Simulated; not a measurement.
# BNH (quartet): B97M-V, PBE0 over a scan of the distance N2–H3, 6-31G, part 2 of 3

Gaussian basis; 6-31G, all electrons in the functionals. Earlier steps stand in the parts before.

### Step 11. B97M-V, 2.724 Å

Contents of in.yaml:

```yaml
crystal:
  periodic: [false, false, false]
  atoms:
    - {symbol: B, position_ang: [0.000000, 0.022191, 0.896305]}
    - {symbol: N, position_ang: [0.000000, -0.175178, -0.555397]}
    - {symbol: H, position_ang: [0.000000, 2.196311, -1.895627]}
basis:
  gaussian: {orbitals: 6-31G}
magnetization: {spin_polarized: true, initial_magnetization: 3}
hamiltonian: {xc: {name: B97M-V}}
```

The run is started by

```sh
$ dft run in.yaml --threads 1 --pin off --events-out ev --progress --plain --max-ram 2393MiB
```

What it wrote, shortened:

```text
Functional definition: B97M-V
  name "B97M-V"
  cite "Mardirossian & Head-Gordon, J. Chem. Phys. 142, 074111 (2015) doi:10.1063/1.4907719"
  cite "Becke, J. Chem. Phys. 107, 8554 (1997) doi:10.1063/1.475007"
  cite "Vydrov & Van Voorhis, J. Chem. Phys. 133, 244103 (2010) doi:10.1063/1.3521275"
  # Of w^i u^j: cxij and so on, Table III.
[...]
  gx(w, u) = cx00 + cx01*u + cx02*u^2 + (cx10 + cx11*u)*w
[...]
      + integral(e_c_pw_mod_opposite_spin*gos(b97_w_opposite, b97_u_opposite)) + vv10(b, c)
292 factors; integrals over basis functions are off by at most 1.7e-4 eV
[...]
mean field -2173.58734904 eV, -79.8778617669 hartree, gradient 5.4e-6 eV, S^2 3.753462; 7 other end points of the search recorded, 0 dependent functions left out
reference -2173.58738216 eV, -79.8778629840 hartree; 8, 5 occupied and 12, 15 virtual orbitals, 292 factors
Total energy: -2173.58738216 eV, -79.8778629840 hartree
```

Run time: 11 s. Hardware: 1 thread of Arm Neoverse V1, shared host.

From the report: ⟨S²⟩ of the determinant 3.753 (pure quartet: 3.75).

From 1.030 Å: +104.3 kJ/mol.

### Step 12. B97M-V, 3.495 Å

Contents of in.yaml:

```yaml
crystal:
  periodic: [false, false, false]
  atoms:
    - {symbol: B, position_ang: [0.000000, -0.004006, 0.911110]}
    - {symbol: N, position_ang: [0.000000, -0.201375, -0.540592]}
    - {symbol: H, position_ang: [0.000000, 2.841340, -2.260160]}
basis:
  gaussian: {orbitals: 6-31G}
magnetization: {spin_polarized: true, initial_magnetization: 3}
hamiltonian: {xc: {name: B97M-V}}
```

Same command.

What it wrote, shortened:

```text
Functional definition: B97M-V
  name "B97M-V"
  cite "Mardirossian & Head-Gordon, J. Chem. Phys. 142, 074111 (2015) doi:10.1063/1.4907719"
  cite "Becke, J. Chem. Phys. 107, 8554 (1997) doi:10.1063/1.475007"
  cite "Vydrov & Van Voorhis, J. Chem. Phys. 133, 244103 (2010) doi:10.1063/1.3521275"
  # Of w^i u^j: cxij and so on, Table III.
[...]
  gx(w, u) = cx00 + cx01*u + cx02*u^2 + (cx10 + cx11*u)*w
[...]
      + integral(e_c_pw_mod_opposite_spin*gos(b97_w_opposite, b97_u_opposite)) + vv10(b, c)
291 factors; integrals over basis functions are off by at most 1.2e-4 eV
[...]
mean field -2173.61172308 eV, -79.8787574961 hartree, gradient 2.3e-6 eV, S^2 3.753007; 12 other end points of the search recorded, 0 dependent functions left out
reference -2173.61176268 eV, -79.8787589514 hartree; 8, 5 occupied and 12, 15 virtual orbitals, 291 factors
Total energy: -2173.61176268 eV, -79.8787589514 hartree
```

It took 86 s on 1 thread of Arm Neoverse V1, shared host.

From the report: ⟨S²⟩ of the determinant 3.753 (pure quartet: 3.75).

From 1.030 Å: +101.9 kJ/mol.

### Step 13. PBE0, 0.832 Å

Contents of in.yaml:

```yaml
crystal:
  periodic: [false, false, false]
  atoms:
    - {symbol: B, position_ang: [0.000000, 0.086478, 0.859974]}
    - {symbol: N, position_ang: [0.000000, -0.110891, -0.591728]}
    - {symbol: H, position_ang: [0.000000, 0.613440, -1.001078]}
basis:
  gaussian: {orbitals: 6-31G}
magnetization: {spin_polarized: true, initial_magnetization: 3}
hamiltonian: {xc: {name: PBE0}}
output: {orbitals: {seedname: orbitals}}
```

The command is unchanged.

What it wrote, shortened:

```text
Functional definition: PBE0
  name "PBE0"
  cite "Adamo & Barone, J. Chem. Phys. 110, 6158 (1999) doi:10.1063/1.478522"
  cite "Perdew, Burke & Ernzerhof, Phys. Rev. Lett. 77, 3865 (1996) doi:10.1103/PhysRevLett.77.3865"
  parent pbe
[...]
290 factors; integrals over basis functions are off by at most 2.5e-4 eV
[...]
mean field -2170.73940438 eV, -79.7732017310 hartree, gradient 4.9e-6 eV, S^2 3.752311; 6 other end points of the search recorded, 0 dependent functions left out
reference -2170.73942082 eV, -79.7732023352 hartree; 8, 5 occupied and 12, 15 virtual orbitals, 290 factors
Total energy: -2170.73942082 eV, -79.7732023352 hartree
```

Wall time 0.99 s (1 thread of Arm Neoverse V1, shared host).

From the report: ⟨S²⟩ of the determinant 3.752 (pure quartet: 3.75).

The fields below are evaluated on a grid from the run's orbitals.

Frontier orbitals at PBE0/6-31G (alpha spin), with the share of their density that lies nearest to each atom:

```tsv
orbital	energy (eV)	lies on
HOMO	-4.24	B1 82 %; N2 13 %
LUMO	-1.22	B1 81 %; N2 16 %
```

ELF in a plane through or near 3 of the atoms.

Ten even steps from ' ' (0.00) to '@' (1.00):
```
                                                        
                                                        
                      ....                              
                  --++++++--..        ..::::..          
                --**%%%%%%##--..    ..==**##==..        
              ::**%%@@@@@@%%##::....==##@@@@%%**==      
              ::**%%@@@@@@@@%%++----##%%@@@@@@##**::    
              ..==##%%%%%%**##**++**%%@@@@@@@@##**--    
              ..--**%%##--==**%%**++++##@@@@%%##**--    
              ..==##@@%%==::##%%----::::##%%%%**++::    
              --##@@@@@@%%##%%##--==##..++####++--..    
              ==@@@@@@@@%%**++**==------**##**--::      
              --%%@@@@@@**::--##%%##**##%%##++--..      
              ..==****++..  --##@@@@@@@@%%##==::..      
                  ....      --##@@@@@@@@%%##==..        
                            --##@@@@@@@@##++::          
                            ::**%%%%%%##++--            
                            ..--==++++--::              
                                                        
                                                        
```
The map spans 7.4 Å across and 5.9 Å up, centred on the molecule. Atoms in the plane (x, y in Å): B1 (1.1, -0.1), N2 (-0.3, 0.4), H3 (-0.8, -0.3).

log10 of the density (e/Å³) in the same plane.

Ten even steps from '0' (-4.0) to '9' (1.5):
```
0000000000000000000000000000
0000000000111111111110000000
0000000012223322222221100000
0000000123334433333322211000
0000001234445544443333322100
0000012345566665555544433210
0000013455677776655555433211
0000023456778877666665443321
0000123456789987777665544321
0000123456788887788766544321
0000123457888777789766544321
0000123456777766778765544321
0000012456666666666665543221
0000012345555556666655433210
0000001233444455555554433210
0000000112223344444443322100
0000000001112233333333211000
0000000000001222333222110000
0000000000000112222211000000
0000000000000000111100000000
```
The map spans 7.4 Å across and 5.9 Å up, centred on the molecule. Atoms in the plane (x, y in Å): B1 (1.1, -0.1), N2 (-0.3, 0.4), H3 (-0.8, -0.3).

On the surface of density 0.002 e/bohr³ the electrostatic potential runs from -1.73 V near N2 to 2.01 V near H3.

The spin density lies nearest to B1 64 %; N2 31 %.

### Step 14. PBE0, 0.943 Å

Contents of in.yaml:

```yaml
crystal:
  periodic: [false, false, false]
  atoms:
    - {symbol: B, position_ang: [0.000000, 0.082706, 0.862106]}
    - {symbol: N, position_ang: [0.000000, -0.114663, -0.589596]}
    - {symbol: H, position_ang: [0.000000, 0.706304, -1.053560]}
basis:
  gaussian: {orbitals: 6-31G}
magnetization: {spin_polarized: true, initial_magnetization: 3}
hamiltonian: {xc: {name: PBE0}}
output: {orbitals: {seedname: orbitals}}
```

Launched as before.

What it wrote, shortened:

```text
Functional definition: PBE0
  name "PBE0"
  cite "Adamo & Barone, J. Chem. Phys. 110, 6158 (1999) doi:10.1063/1.478522"
  cite "Perdew, Burke & Ernzerhof, Phys. Rev. Lett. 77, 3865 (1996) doi:10.1103/PhysRevLett.77.3865"
  parent pbe
[...]
290 factors; integrals over basis functions are off by at most 2.6e-4 eV
[...]
mean field -2171.85419941 eV, -79.8141696927 hartree, gradient 5.2e-6 eV, S^2 3.752159; 6 other end points of the search recorded, 0 dependent functions left out
reference -2171.85421583 eV, -79.8141702961 hartree; 8, 5 occupied and 12, 15 virtual orbitals, 290 factors
Total energy: -2171.85421583 eV, -79.8141702961 hartree
```

Wall time 0.93 s (1 thread of Arm Neoverse V1, shared host).

From the report: ⟨S²⟩ of the determinant 3.752 (pure quartet: 3.75).

### Step 15. PBE0, 1.030 Å

Contents of in.yaml:

```yaml
crystal:
  periodic: [false, false, false]
  atoms:
    - {symbol: B, position_ang: [0.000000, 0.079752, 0.863775]}
    - {symbol: N, position_ang: [0.000000, -0.117617, -0.587927]}
    - {symbol: H, position_ang: [0.000000, 0.779045, -1.094669]}
basis:
  gaussian: {orbitals: 6-31G}
magnetization: {spin_polarized: true, initial_magnetization: 3}
hamiltonian: {xc: {name: PBE0}}
output: {orbitals: {seedname: orbitals}}
```

Same command.

What it wrote, shortened:

```text
Functional definition: PBE0
  name "PBE0"
  cite "Adamo & Barone, J. Chem. Phys. 110, 6158 (1999) doi:10.1063/1.478522"
  cite "Perdew, Burke & Ernzerhof, Phys. Rev. Lett. 77, 3865 (1996) doi:10.1103/PhysRevLett.77.3865"
  parent pbe
[...]
290 factors; integrals over basis functions are off by at most 2.5e-4 eV
[...]
mean field -2172.07265905 eV, -79.8221979363 hartree, gradient 4.9e-6 eV, S^2 3.751912; 6 other end points of the search recorded, 0 dependent functions left out
reference -2172.07267513 eV, -79.8221985272 hartree; 8, 5 occupied and 12, 15 virtual orbitals, 290 factors
Total energy: -2172.07267513 eV, -79.8221985272 hartree
```

Run time: 0.99 s. Hardware: 1 thread of Arm Neoverse V1, shared host.

From the report: ⟨S²⟩ of the determinant 3.752 (pure quartet: 3.75).

### Step 16. PBE0, 1.139 Å

Contents of in.yaml:

```yaml
crystal:
  periodic: [false, false, false]
  atoms:
    - {symbol: B, position_ang: [0.000000, 0.076046, 0.865869]}
    - {symbol: N, position_ang: [0.000000, -0.121323, -0.585833]}
    - {symbol: H, position_ang: [0.000000, 0.870280, -1.146230]}
basis:
  gaussian: {orbitals: 6-31G}
magnetization: {spin_polarized: true, initial_magnetization: 3}
hamiltonian: {xc: {name: PBE0}}
output: {forces: true, orbitals: {seedname: orbitals}}
```

Launched as before.

What it wrote:

```text
Functional definition: PBE0
  name "PBE0"
  cite "Adamo & Barone, J. Chem. Phys. 110, 6158 (1999) doi:10.1063/1.478522"
  cite "Perdew, Burke & Ernzerhof, Phys. Rev. Lett. 77, 3865 (1996) doi:10.1103/PhysRevLett.77.3865"
  parent pbe
  parameter a = 0.25
  parameter kappa = 0.804
  parameter beta = 0.06672455060314922
  exchange = (1 - a)*pbe_x(kappa = kappa, mu = beta*pi^2/3) + a*exact_x
  correlation = pbe_c(beta = beta)
290 factors; integrals over basis functions are off by at most 2.3e-4 eV
mean field evaluation 1: about -2170.7225 eV, gradient 1.5e1 eV
mean field evaluation 2: about -2169.5515 eV, gradient 2.2e1 eV
mean field evaluation 4: about -2171.9398 eV, gradient 5.7e-1 eV
mean field evaluation 8: about -2171.9422 eV, gradient 4.9e-3 eV
mean field evaluation 16: about -2171.9381 eV, gradient 1.8e-1 eV
mean field evaluation 32: about -2171.9422 eV, gradient 4.5e-8 eV
mean field -2171.94219656 eV, -79.8174035283 hartree, gradient 1.9e-9 eV, S^2 3.751479; 4 other end points of the search recorded, 0 dependent functions left out
the calculation of the forces begins
reference -2171.94221253 eV, -79.8174041152 hartree; 8, 5 occupied and 12, 15 virtual orbitals, 290 factors
Total energy: -2171.94221253 eV, -79.8174041152 hartree
Atom 0 at     0.000000     0.076046     0.865869 Å, force     0.000000    -0.050068     0.773291 eV/Å
Atom 1 at     0.000000    -0.121323    -0.585833 Å, force    -0.000000     2.234245    -1.780447 eV/Å
Atom 2 at     0.000000     0.870280    -1.146230 Å, force     0.000000    -2.184177     1.007156 eV/Å
Dipole moment:     0.003531     0.319206    -0.027038 e Å
```

Run time: 2.4 s. Hardware: 1 thread of Arm Neoverse V1, shared host.

From the report: ⟨S²⟩ of the determinant 3.751 (pure quartet: 3.75).

From 1.030 Å: +12.6 kJ/mol.

The fields below are evaluated on a grid from the run's orbitals.

Frontier orbitals at PBE0/6-31G (alpha spin), with the share of their density that lies nearest to each atom:

```tsv
orbital	energy (eV)	lies on
HOMO-1	-8.66	B1 69 %; N2 29 %
HOMO	-4.23	B1 79 %; N2 12 %; H3 9 %
LUMO	-1.28	B1 81 %; N2 17 %
```

ELF in a plane through or near 3 of the atoms.

Ten even steps from '0' (0.00) to '9' (1.00):
```
0000000000000000000000000000
0000000000000000000000000000
0000000000011110000000000000
0000000001345541000000000000
0000000014788885100245420000
0000000015899986211478763000
0000000015899997424789986100
0000000014787667547899997300
0000000125772347767999997400
0000002578884358823699886300
0000125999998777358178774200
0000126899996446633267653100
0000025899973126887887542000
0000003688730027999987431000
0000001344200127999986320000
0000000010000027999985210000
0000000000000016888752000000
0000000000000002454310000000
0000000000000000000000000000
0000000000000000000000000000
```
The map spans 7.5 Å across and 6.1 Å up, centred on the molecule. Atoms in the plane (x, y in Å): B1 (1.2, -0.2), N2 (-0.2, 0.5), H3 (-1.0, -0.3).

On the surface of density 0.002 e/bohr³ the electrostatic potential runs from -1.71 V near N2 to 1.64 V near H3.

The spin density lies nearest to B1 63 %; N2 33 %.

### Step 17. PBE0, 1.262 Å

Contents of in.yaml:

```yaml
crystal:
  periodic: [false, false, false]
  atoms:
    - {symbol: B, position_ang: [0.000000, 0.071867, 0.868231]}
    - {symbol: N, position_ang: [0.000000, -0.125502, -0.583471]}
    - {symbol: H, position_ang: [0.000000, 0.973184, -1.204385]}
basis:
  gaussian: {orbitals: 6-31G}
magnetization: {spin_polarized: true, initial_magnetization: 3}
hamiltonian: {xc: {name: PBE0}}
output: {forces: true, orbitals: {seedname: orbitals}}
```

The command is unchanged.

What it wrote:

```text
Functional definition: PBE0
  name "PBE0"
  cite "Adamo & Barone, J. Chem. Phys. 110, 6158 (1999) doi:10.1063/1.478522"
  cite "Perdew, Burke & Ernzerhof, Phys. Rev. Lett. 77, 3865 (1996) doi:10.1103/PhysRevLett.77.3865"
  parent pbe
  parameter a = 0.25
  parameter kappa = 0.804
  parameter beta = 0.06672455060314922
  exchange = (1 - a)*pbe_x(kappa = kappa, mu = beta*pi^2/3) + a*exact_x
  correlation = pbe_c(beta = beta)
290 factors; integrals over basis functions are off by at most 2.3e-4 eV
mean field evaluation 1: about -2170.2584 eV, gradient 1.5e1 eV
mean field evaluation 2: about -2168.1828 eV, gradient 2.5e1 eV
mean field evaluation 4: about -2171.5636 eV, gradient 7.2e-1 eV
mean field evaluation 8: about -2171.5706 eV, gradient 1.0e-2 eV
mean field evaluation 16: about -2171.5706 eV, gradient 3.9e-5 eV
mean field -2171.57063488 eV, -79.8037488886 hartree, gradient 8.6e-6 eV, S^2 3.752944; 2 other end points of the search recorded, 0 dependent functions left out
the calculation of the forces begins
reference -2171.57065182 eV, -79.8037495111 hartree; 8, 5 occupied and 12, 15 virtual orbitals, 290 factors
Total energy: -2171.57065182 eV, -79.8037495111 hartree
Atom 0 at     0.000000     0.071867     0.868231 Å, force    -0.000000    -0.094313     0.294555 eV/Å
Atom 1 at     0.000000    -0.125502    -0.583471 Å, force     0.000000     3.080336    -1.804553 eV/Å
Atom 2 at     0.000000     0.973184    -1.204385 Å, force    -0.000000    -2.986023     1.509998 eV/Å
Dipole moment:    -0.000000     0.280027     0.043290 e Å
```

It took 0.66 s on 1 thread of Arm Neoverse V1, shared host.

From the report: ⟨S²⟩ of the determinant 3.753 (pure quartet: 3.75).

From 1.030 Å: +48.4 kJ/mol.

(Part 2 of 3 ends here.)
